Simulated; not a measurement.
A short materials screen. Between its transverse and longitudinal optical frequencies a polar crystal has a negative permittivity, reflects like a metal and carries surface phonon polaritons.

The yardstick is 3C-SiC. Cubic crystals with one infrared-active mode.

Where the numbers come from: ω_TO: r²SCAN, linear response at the zone centre; ε∞, ε₀: r²SCAN, linear response, mean over directions (which differ by under 30 %).

Runs started from generated or typed cells of the structure named: 3C-SiC. Spin–orbit coupling is left out unless named.

| crystal | ω_TO (cm⁻¹) | ε∞ | ε₀ (static) | measured ω_TO (cm⁻¹) |
|---|---|---|---|---|
| 3C-SiC, reference | 799 | 6.52 | 9.80 | 796 |
| SrO (rock salt) | 214 | 3.52 | 17.0 | 224 |
| AgCl (rock salt) | 115 | 4.52 | 10.9 | – |
| NaI (rock salt) | 116 | 3.16 | 6.97 | – |
| KI (rock salt) | 101 | 2.73 | 5.00 | 101 |

Working rules: Lyddane–Sachs–Teller: ω_LO = ω_TO √(ε₀/ε∞); surface mode against vacuum, where ε = −1: ω_TO √((ε₀ + 1)/(ε∞ + 1)); wavelength = 10⁴/wavenumber; width = (ω_LO − ω_TO)/ω_TO.

**Question.** From the table, find ω_LO by LST, surface mode, surface-mode wavelength and band width for KI.

**Answer.** 
ω_LO = 101 × √(5.00/2.73) = 136.7 cm⁻¹; surface mode: 101 × √((5.00 + 1)/(2.73 + 1)) = 128.1 cm⁻¹; surface-mode wavelength: 10⁴/128.1 = 78.1 μm; band width: 100 × (136.7 − 101)/101 = 35 %.

**Question.** Which order results for band width (highest first)?

**Answer.** The same steps for every row:

| crystal | ω_LO by LST (cm⁻¹) | surface mode (cm⁻¹) | surface-mode wavelength (μm) | band width (%) |
|---|---|---|---|---|
| 3C-SiC, reference | 980 | 957.5 | 10.4 | 23 |
| SrO (rock salt) | 470 | 427.1 | 23.4 | 120 |
| AgCl (rock salt) | 178.6 | 168.9 | 59.2 | 55 |
| NaI (rock salt) | 172.3 | 160.6 | 62.3 | 49 |
| KI (rock salt) | 136.7 | 128.1 | 78.1 | 35 |

Ranking by band width, highest first: SrO (120 ± 7.1), AgCl (55 ± 5.0) ≈ NaI (49 ± 4.8), KI (35 ± 4.4), 3C-SiC (23 ± 4.0). The ± follows from allowances picked for this note (ω_TO 3 %, ε∞ 4 %, ε₀ 5 %, 0.5 % on the figure itself), carried to first order and added in quadrature; ≈ joins neighbours closer than their two ± added in quadrature. 4 of the 4 others clearly beat the reference on this figure.

ω_TO, computed minus measured: 3C-SiC +0 %, SrO −4 %, KI 0 %. First-placed SrO is among the rows that miss most.

Damping, which sets the quality of the modes, is not computed. Where several phases of a formula are at hand, those over 0.1 eV/atom above the lowest were not drawn (by r²SCAN where it compared them, else by the largest value; a layered or molecular lowest phase counts only with a dispersion term); other phases could lie lower still. Rows were sampled with a lean to familiar crystals, related or not, whatever their agreement with measurement; tables with many equal figures were not kept. Limits of the draw: cubic crystals with one polar mode, ε₀ over 1.03 ε∞; for ε, a gap over 0.5 eV at its level, values under 300, no layered crystals; no unfamiliar magnets, and cubic perovskites only if shown or known to be stable. As a rule kept out of such tables: 4f compounds, open-shell compounds run without a Hubbard term, cells found unstable in the tests at hand, cells close to a higher symmetry, and runs set to a pressure or over 12 % in volume from the crystal's fullest run. A dash marks a value that is not given here.

A measured value of the kinds listed is shown where the reference table holds a checked lead value of that kind for the structure, not marked there as doubtful, approximate or recalled, whatever its agreement with ours; values from the Materials Project, the COD, web pages and sources after 2024 are not used, and direct gaps only where our runs find the gap direct. Measured values: 3C-SiC ω_TO (temperature not stated), as given in Wang et al. 1996, arXiv:mtrl-th/9510002. SrO ω_TO (temperature not stated), as given in Roshan et al. 2021, arXiv:2110.13857. KI ω_TO (printed as 1e13 Hz, an angular frequency; temperature not stated), as given in Stupka 2014, arXiv:1601.08107. Differences from them hold thermal and zero-point effects unless the basis says static lattice.
